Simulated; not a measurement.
Zr2Ga in space group I4/mcm (No. 140; Zr on 8h, Ga on 4a), plane-wave PAW r²SCAN, all energies at zero smearing, with the estimated change up to a 700 eV cutoff added, with one set of potentials and settings (totals compare only within such a set). Cell of 6 atoms (4 Zr, 2 Ga): -24363.997 eV.

```tsv
element	reference phase	E (eV/atom)
Zr	P6_3/mmc, 2 atoms in the cell	-4195.0547
Ga	Cmce, 4 atoms in the cell	-3790.2722
```

Formation energy per atom, worked out: (-24363.997 − 4×(-4195.0547) − 2×(-3790.2722))/6 = -0.539 eV/atom (-52 kJ per mol of atoms), at 0 K, without zero-point energy or fitted corrections.

Measured, for comparison: ΔH_f (eV/atom) -0.55 [room temperature; 298 K; as given in Amanda Wang, Ryan Kingsbury, Matthew McDermott et al., Scientific Reports (2021), doi:10.1038/s41598-021-94550-5] against -0.54. The calculation is for a static lattice.

The first step of the workflow began from a Materials Project structure, measured or hypothetical; the Crystallography Open Database files this formula in space group No. 140, but the cells were not matched. Its standing as an ambient phase is unchecked. The cell was relaxed with r²SCAN under the symmetry of its start; its stability against distortions is not shown here. No spin polarisation was allowed. The references are the lowest solids computed at this level, not always the standard phases.

Potentials: the earlier of the program's two PAW sets. The files were generated under PBE; for other functionals the program regenerates the frozen cores, and for LDA and PBEsol the local potential too.
